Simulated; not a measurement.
SiO$_{2}$ (rutile, P4_2/mnm), DFT-LDA with PAW potentials, all energies at zero smearing, with the estimated change up to a 700 eV cutoff added, with one set of potentials and settings (totals compare only within such a set). Cell of 6 atoms (2 Si, 4 O): -3445.461 eV.

| element | reference phase | E (eV/atom) |
|---|---|---|
| Si | Fd-3m, 2 atoms in the cell | -608.6481 |
| O | C2/m, 4 atoms in the cell, spin-polarised | -552.6518 |

Formation energy per atom, worked out: (-3445.461 − 2×(-608.6481) − 4×(-552.6518))/6 = -2.926 eV/atom (-282 kJ per mol of atoms), at 0 K, without zero-point energy or fitted corrections.

Measured, for comparison: ΔH_f (eV/atom) -3.03 [room temperature; 298 K; as given in Tim J B Holland, Eleanor C R Green, Roger Powell, Journal of Petrology (2018), doi:10.1093/petrology/egy048] against -2.93. The calculation is for a static lattice.

This is a known high-pressure phase of the composition, computed here at zero pressure and temperature. The LDA relaxation kept the symmetry of its start; phonons on a q-mesh show no instability. The references are the lowest solids computed at this level, not always the standard phases (solids in place of the gases).

Potentials: the later of the program's two PAW sets.
